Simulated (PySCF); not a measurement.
H4Si, charge -1, doublet, at the geometry of the source list (a state made from the parent by changing its charge; the spin is typed, not shown lowest) (in this run its highest filled SCF level lies above zero, so its values depend strongly on the basis, on diffuse functions most of all); PBE/6-31G in PySCF.

PySCF was given this input:
```python
from pyscf import gto, scf, dft

mol = gto.M(
    atom='''
Si    0.000000   -0.000000   -0.000000
H    -0.166900    1.206900   -0.804900
H    -0.733900    0.145900    1.254000
H     1.417600   -0.202000    0.286300
H    -0.516800   -1.150900   -0.735400
''',
    basis='6-31g',
    charge=-1,
    spin=1,
    verbose=4,
)

mf = dft.UKS(mol)
mf.xc = 'pbe'
mf.kernel()
```

Q: Write the output that PySCF gives for this input, abridged.

A: 
```
PySCF version 2.14.0

[INPUT] verbose = 4
[INPUT] num. atoms = 5
[INPUT] num. electrons = 19
[INPUT] charge = -1
[INPUT] spin (= nelec alpha-beta = 2S) = 1
[INPUT] symmetry False subgroup None
[INPUT] Mole.unit = angstrom
[INPUT] Symbol           X                Y                Z      unit          X                Y                Z       unit  Magmom
[INPUT]  1 Si     0.000000000000   0.000000000000   0.000000000000 AA    0.000000000000   0.000000000000   0.000000000000 Bohr   0.0
[INPUT]  2 H     -0.166900000000   1.206900000000  -0.804900000000 AA   -0.315395290190   2.280710459738  -1.521040557662 Bohr   0.0
[INPUT]  3 H     -0.733900000000   0.145900000000   1.254000000000 AA   -1.386870002818   0.275711041574   2.369716560205 Bohr   0.0
[INPUT]  4 H      1.417600000000  -0.202000000000   0.286300000000 AA    2.678875754183  -0.381724677162   0.541028589463 Bohr   0.0
[INPUT]  5 H     -0.516800000000  -1.150900000000  -0.735400000000 AA   -0.976610461175  -2.174885796762  -1.389704592005 Bohr   0.0

nuclear repulsion = 21.6249193271316
number of shells = 15
number of NR pGTOs = 62
number of NR cGTOs = 21
basis = 6-31g
ecp = {}

******** <class 'pyscf.dft.uks.UKS'> ********
method = UKS
initial guess = minao
damping factor = 0
level_shift factor = 0
DIIS = <class 'pyscf.scf.diis.CDIIS'>
diis_start_cycle = 1
diis_space = 8
diis_damp = 0
SCF conv_tol = 1e-09
SCF conv_tol_grad = None
SCF max_cycles = 50
direct_scf = True
direct_scf_tol = 1e-13
number electrons alpha = 10  beta = 9
XC library pyscf.dft.libxc version 7.1.2
    S. Lehtola, C. Steigemann, M. J. T. Oliveira, and M. A. L. Marques,  SoftwareX 7, 1–5 (2018)
XC functionals = pbe
    J. P. Perdew, K. Burke, and M. Ernzerhof,  Phys. Rev. Lett. 77, 3865 (1996)
    J. P. Perdew, K. Burke, and M. Ernzerhof,  Phys. Rev. Lett. 78, 1396 (1997)
    J. P. Perdew, K. Burke, and M. Ernzerhof,  Phys. Rev. Lett. 77, 3865 (1996)
    J. P. Perdew, K. Burke, and M. Ernzerhof,  Phys. Rev. Lett. 78, 1396 (1997)
radial grids:
    Treutler-Ahlrichs [JCP 102, 346 (1995); DOI:10.1063/1.469408] (M4) radial grids

becke partition: Becke, JCP 88, 2547 (1988); DOI:10.1063/1.454033
pruning grids: <function nwchem_prune>
grids dens level: 3
symmetrized grids: False
atomic radii adjust function: <function treutler_atomic_radii_adjust>
small_rho_cutoff = 0
Set gradient conv threshold to 3.16228e-05
tot grids = 58416
init E= -291.46275541602

cycle= 1 E= -291.506302026312  delta_E= -0.0435  |g|= 0.135  |ddm|= 4.23
cycle= 2 E= -291.520469097198  delta_E= -0.0142  |g|= 0.0902  |ddm|= 1.42
cycle= 3 E= -291.528244577545  delta_E= -0.00778  |g|= 0.0186  |ddm|= 0.341
cycle= 4 E= -291.528540725388  delta_E= -0.000296  |g|= 0.00244  |ddm|= 0.116
cycle= 5 E= -291.528554041984  delta_E= -1.33e-05  |g|= 0.000565  |ddm|= 0.111
cycle= 6 E= -291.528561494572  delta_E= -7.45e-06  |g|= 0.00039  |ddm|= 0.11
cycle= 7 E= -291.528568922238  delta_E= -7.43e-06  |g|= 0.000366  |ddm|= 0.105
cycle= 8 E= -291.528570867647  delta_E= -1.95e-06  |g|= 0.000373  |ddm|= 0.0261
cycle= 9 E= -291.528552157903  delta_E= 1.87e-05  |g|= 0.000356  |ddm|= 0.284
cycle= 10 E= -291.528532381572  delta_E= 1.98e-05  |g|= 0.00067  |ddm|= 0.52
cycle= 11 E= -291.528534454147  delta_E= -2.07e-06  |g|= 0.00081  |ddm|= 0.105
cycle= 12 E= -291.528535483866  delta_E= -1.03e-06  |g|= 0.000388  |ddm|= 0.0139
cycle= 13 E= -291.5285305342  delta_E= 4.95e-06  |g|= 0.000452  |ddm|= 0.343
cycle= 14 E= -291.528530784845  delta_E= -2.51e-07  |g|= 5.71e-05  |ddm|= 0.0241
cycle= 15 E= -291.528530789105  delta_E= -4.26e-09  |g|= 1.65e-05  |ddm|= 0.000588
cycle= 16 E= -291.528530788213  delta_E= 8.93e-10  |g|= 1.33e-05  |ddm|= 0.00534
Extra cycle  E= -291.528530788431  delta_E= -2.19e-10  |g|= 3.83e-06  |ddm|= 6.26e-05
converged SCF energy = -291.528530788431  <S^2> = 0.75118145  2S+1 = 2.0011811
```
